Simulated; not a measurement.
# Chalcopyrite CuGaS₂

Calculation: r²SCAN+SOC (plane waves, PAW).

Run with plane-wave cutoff 560 eV, 10×10×10 k mesh, Fermi–Dirac smearing 0.01 eV, PAW data made under PBE.

Cell (measured lattice):

```cif
data_Cu4Ga4S8
_chemical_formula_sum 'Ga4 Cu4 S8'
_space_group_name_H-M_alt 'I-42d'
_space_group_IT_number 122
_space_group_name_Hall 'I -4 2bw'
_cell_length_a 5.35120
_cell_length_b 5.35120
_cell_length_c 10.47800
_cell_angle_alpha 90.000
_cell_angle_beta 90.000
_cell_angle_gamma 90.000
loop_
_atom_site_label
_atom_site_type_symbol
_atom_site_symmetry_multiplicity
_atom_site_Wyckoff_symbol
_atom_site_fract_x
_atom_site_fract_y
_atom_site_fract_z
_atom_site_occupancy
Ga1 Ga 4 b 0.00000 0.00000 0.50000 1
Cu1 Cu 4 a 0.00000 0.00000 0.00000 1
S1 S 8 d 0.24633 0.25000 0.12500 1
```
(The calculation used a cell of 8 atoms; values per cell refer to that cell.)

```
Item                Result
--------  ----------------
band gap  1.12 eV (direct)
```

Measured, for comparison: band gap 2.5 eV (temperature not stated, no zero-point or thermal correction, direct or pseudo-direct at Γ; as tabulated in Ghosh et al. (2024), arXiv:2401.16805). Computed (rounded) less measured: band gap -1.38 eV.

Note: cell and atoms aren't relaxed at this level (largest force component 0.25 eV/Å, pressure -0.9 GPa).

Static lattice: no zero-point or thermal effects.

Computing time: around 40 core-minutes (rough).

The program is a code for electronic structure.
